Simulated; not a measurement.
EuO (rock salt, Fm-3m), DFT-PBEsol with PAW potentials, all energies at zero smearing, with the estimated change up to a 700 eV cutoff added, with one set of potentials and settings (totals compare only within such a set). Cell of 2 atoms (1 Eu, 1 O): -9228.583 eV.

```
element                                reference phase  E (eV/atom)
-------  ---------------------------------------------  -----------
Eu       P6_3/mmc, 2 atoms in the cell, spin-polarised   -8664.4354
O            C2/m, 4 atoms in the cell, spin-polarised    -558.3554
```

Formation energy per atom, worked out: (-9228.583 − 1×(-8664.4354) − 1×(-558.3554))/2 = -2.896 eV/atom (-279 kJ per mol of atoms), at 0 K, without zero-point energy or fitted corrections.

Measured, for comparison: ΔH_f (eV/atom) -3.06 [room temperature; 298 K; as given in Amanda Wang, Ryan Kingsbury, Matthew McDermott et al., Scientific Reports (2021), doi:10.1038/s41598-021-94550-5] against -2.90. The calculation is for a static lattice.

The PBEsol relaxation kept the symmetry of its start. Magnetic state: ferromagnetic, chosen from 4 collinear starts compared on coarse meshes (ties went to the first, and starts can fall back to one state), not a proven ground state. Textbook magnetic order: ferromagnetic. The 4f shell is in the valence, and the state reached may lie above the lowest one. No Hubbard U is applied, and EuO comes out as a metal at this level, whereas the real compound is a semiconductor. The references are the lowest solids computed at this level, not always the standard phases (solids in place of the gases). Spin–orbit coupling is left out wherever it is not named.

Potentials: the later of the program's two PAW sets.
